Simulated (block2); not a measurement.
# H2CO (formaldehyde): DMRG/STO-3G, part 1 of 2

What is the vertical ionisation energy of H2CO (formaldehyde) at DMRG/STO-3G? The job is set up through a Python script.

The results are computed with block2 0.5.4.

1 further run of the same task is left out (set aside as unsound or not needed).

**Experimental background.**

NIST CCCBDB quotes, for the gas: vertical ionisation energy 10.88 eV.

The results are compared with them further down.

## 1. The molecule

H2CO has 4 atoms, charge 0, and is taken as a singlet. SMILES: `C=O`. The shape is that of a PBE0-D4/def2-TZVP optimisation.

Bond lengths: C1–O2 1.195 Å, C1–H3 1.109 Å, C1–H4 1.109 Å. Angles: O2–C1–H3 122.0°, O2–C1–H4 122.0°, H3–C1–H4 116.0°.

## 2. A single-point energy at DMRG/STO-3G

Contents of block2_dmrg.py:

```python
import numpy as np
from pyscf import cc, dft, gto, mcscf, mp, scf
from pyblock2._pyscf.ao2mo import integrals as itg
from pyblock2.driver.core import DMRGDriver, SymmetryTypes

geom = """
C     -0.00529123    -0.00415740    -0.00623610
O      1.30769048     1.02876690     1.51423754
H     -1.02952279     1.05767971    -1.49382850
H     -0.27268748    -2.08228922    -0.01417295
"""
mol = gto.M(
    atom=geom,
    basis="sto-3g",
    unit="bohr",
    verbose=3,
    max_memory=2000,
)
print("nao = %d" % (mol.nao))
mf = scf.RHF(mol)
mf.conv_tol = 1e-10
mf.max_cycle = 200
mf.kernel()
if not mf.converged:
    mf = mf.newton().run(mf.mo_coeff, mf.mo_occ)
print("E(HF) = %.10f" % (mf.e_tot))
# MP2, CCSD and CCSD(T) with the same frozen core
ref = mf
pt = mp.MP2(ref, frozen=2).run()
mycc = cc.CCSD(ref, frozen=2)
mycc.max_cycle = 150
mycc.kernel()
print(f"MP2 total energy = {pt.e_tot:.10f}")
if mycc.converged:
    print("CCSD total energy = %.10f" % (mycc.e_tot))
    print(f"E(CCSD(T)) = {mycc.e_tot + mycc.ccsd_t():.10f}")
    print("T1 diagnostic = %.4f" % (mycc.get_t1_diagnostic()))
# a few density functionals on the same geometry and basis
ks = dft.RKS(mol, xc="m06l").set(conv_tol=1e-9, verbose=3).run()
if ks.converged:
    print("E(M06-L) = %.8f" % (ks.e_tot))
ks = dft.RKS(mol, xc="tpssh").set(conv_tol=1e-9, verbose=3).run()
if ks.converged:
    print("E(TPSSh) = %.8f" % (ks.e_tot))
ks = dft.RKS(mol, xc="tpss").set(conv_tol=1e-9, verbose=3).run()
if ks.converged:
    print(f"E(TPSS) = {ks.e_tot:.8f}")
ks = dft.RKS(mol, xc="wb97x").set(conv_tol=1e-9, verbose=3).run()
if ks.converged:
    print("E(wB97X) = %.8f" % (ks.e_tot))
ks = dft.RKS(mol, xc="m062x").set(conv_tol=1e-9, verbose=3).run()
if ks.converged:
    print("E(M06-2X) = %.8f" % (ks.e_tot))
# natural orbitals of MP2 give a compact matrix product state
occ_no, mo = mcscf.addons.make_natural_orbitals(mp.MP2(mf, frozen=2).run())
mf.mo_coeff = mo
ncas, n_elec, spin, ecore, h1e, g2e, orb_sym = itg.get_rhf_integrals(mf, ncore=2, ncas=10, pg_symm=False, g2e_symm=1)
dmrg = DMRGDriver(scratch="./tmp", symm_type=SymmetryTypes.SU2, stack_mem=1500 << 20, n_threads=1)
# orbital ordering
idx = dmrg.orbital_reordering(h1e, g2e, method="fiedler")
print("orbital order:", idx.tolist())
h1e = h1e[np.ix_(idx, idx)]
g2e = g2e[np.ix_(idx, idx, idx, idx)]
orb_sym = np.array(orb_sym)[idx]
dmrg.initialize_system(n_sites=ncas, n_elec=n_elec, spin=spin, orb_sym=orb_sym)
mpo = dmrg.get_qc_mpo(h1e=h1e, g2e=g2e, ecore=ecore, iprint=0)
occs = np.array([1.9] * 6 + [0.1] * 4)[idx]
psi = dmrg.get_random_mps(tag="GS", bond_dim=25, nroots=1, occs=occs)
bond_dims = [25] * 2 + [50] * 4 + [100] * 2
noises = [0.0001] * 2 + [0.0001] * 4 + [1e-05] * 2 + [0]
thrds = [1e-08] * 8
e = dmrg.dmrg(mpo, psi, n_sweeps=14, tol=1e-06, bond_dims=bond_dims, noises=noises, thrds=thrds, iprint=1)
ms, dws, es = dmrg.get_dmrg_results()
print("DW = %.3e" % (dws[-1]))
print("E(final) = %.10f" % (e))
dm1 = dmrg.get_1pdm(psi)
print("NOONs =", np.round(np.linalg.eigvalsh(dm1)[::-1], 5).tolist())
c_act = mf.mo_coeff[:, 2:12][:, idx]
dm_ao = c_act @ dm1 @ c_act.T + 2 * mf.mo_coeff[:, :2] @ mf.mo_coeff[:, :2].T
print("dipole moment (debye) =", np.round(scf.hf.dip_moment(mol, dm_ao, verbose=0), 4).tolist())
print("max block entropy = %.4f" % (max(dmrg.get_bipartite_entanglement(psi))))
csf, coef = dmrg.get_csf_coefficients(psi, cutoff=0.08, iprint=1)
print("leading coefficient squared = %.4f" % (np.max(np.abs(coef)) ** 2))
# exact diagonalisation in the same space
ci = mcscf.CASCI(mf, 10, (6, 6))
ci.fix_spin_(ss=0)
ci.fcisolver.conv_tol = 1e-10
ci.fcisolver.max_cycle = 200
ci.kernel()
print(f"FCI energy = {ci.e_tot:.10f}")
```

Run with:

```bash
$ python block2_dmrg.py
```

Log:

```text
nao = 12
converged SCF energy = -112.353177641678
E(HF) = -112.3531776417
E(RMP2) = -112.467612848056  E_corr = -0.114435206377723
E(SCS-RMP2) = -112.472987423158  E_corr = -0.119809781479494
E(CCSD) = -112.4926535260096  E_corr = -0.139475884331277
MP2 total energy = -112.4676128481
CCSD total energy = -112.4926535260
CCSD(T) correction = -0.00190533117580295
E(CCSD(T)) = -112.4945588572
T1 diagnostic = 0.0096
converged SCF energy = -112.939344441492
E(M06-L) = -112.93934444
converged SCF energy = -112.981275039438
E(TPSSh) = -112.98127504
converged SCF energy = -112.991386043252
E(TPSS) = -112.99138604
converged SCF energy = -112.940093992992
E(wB97X) = -112.94009399
converged SCF energy = -112.949930316576
E(M06-2X) = -112.94993032
E(RMP2) = -112.467612848056  E_corr = -0.114435206377723
E(SCS-RMP2) = -112.472987423158  E_corr = -0.119809781479494
orbital order: [9, 3, 8, 2, 4, 7, 6, 5, 0, 1]

Sweep =    0 | Direction =  forward | Bond dimension =   25 | Noise =  1.00e-04 | Dav threshold =  1.00e-08
Time elapsed =      0.118 | E =    -112.4742016705 | DW = 7.36989e-08

Sweep =    1 | Direction = backward | Bond dimension =   25 | Noise =  1.00e-04 | Dav threshold =  1.00e-08
Time elapsed =      0.448 | E =    -112.4931910195 | DE = -1.90e-02 | DW = 2.56375e-05

Sweep =    2 | Direction =  forward | Bond dimension =   50 | Noise =  1.00e-04 | Dav threshold =  1.00e-08
Time elapsed =      0.831 | E =    -112.4950285382 | DE = -1.84e-03 | DW = 4.46613e-06

Sweep =    3 | Direction = backward | Bond dimension =   50 | Noise =  1.00e-04 | Dav threshold =  1.00e-08
Time elapsed =      1.284 | E =    -112.4952040852 | DE = -1.76e-04 | DW = 7.88160e-06

Sweep =    4 | Direction =  forward | Bond dimension =   50 | Noise =  1.00e-04 | Dav threshold =  1.00e-08
Time elapsed =      1.734 | E =    -112.4952317914 | DE = -2.77e-05 | DW = 9.58376e-06

Sweep =    5 | Direction = backward | Bond dimension =   50 | Noise =  1.00e-04 | Dav threshold =  1.00e-08
Time elapsed =      2.243 | E =    -112.4952319183 | DE = -1.27e-07 | DW = 9.41384e-06

Sweep =    6 | Direction =  forward | Bond dimension =  100 | Noise =  1.00e-05 | Dav threshold =  1.00e-08
Time elapsed =      3.190 | E =    -112.4952593361 | DE = -2.74e-05 | DW = 1.92553e-07

Sweep =    7 | Direction = backward | Bond dimension =  100 | Noise =  1.00e-05 | Dav threshold =  1.00e-08
Time elapsed =      4.258 | E =    -112.4952601315 | DE = -7.95e-07 | DW = 1.88007e-07

Sweep =    8 | Direction =  forward | Bond dimension =  100 | Noise =  0.00e+00 | Dav threshold =  1.00e-07
Time elapsed =      4.947 | E =    -112.4952605188 | DE = -3.87e-07 | DW = 1.20478e-07

DW = 1.205e-07
E(final) = -112.4952605188
NOONs = [1.9972, 1.99055, 1.98227, 1.97604, 1.97505, 1.89935, 0.10433, 0.0284, 0.02633, 0.02047]
dipole moment (debye) = [-0.6717, -0.5283, -0.7778]
max block entropy = 0.3241
mps center changed (temporarily)
DTRIE T =      0.001
Number of CSF =          3 (cutoff =      0.08)
Sum of weights of included CSF =    0.958618160083018

CSF          0 0202200222  =   -0.954787680530174
CSF          1 0202202022  =    0.195702456563233
CSF          2 0202+-+-22  =   -0.093269468133706
leading coefficient squared = 0.9116
CASCI E = -112.495260670740  E(CI) = -39.9317971625647  S^2 = 0.0000000
FCI energy = -112.4952606707
```

Run time: 16 s. Hardware: 1 thread of Intel Xeon at 2.50GHz (Skylake/Cascade Lake), shared host; peak memory 0.3 GiB.

(Continued in part 2 of 2.)
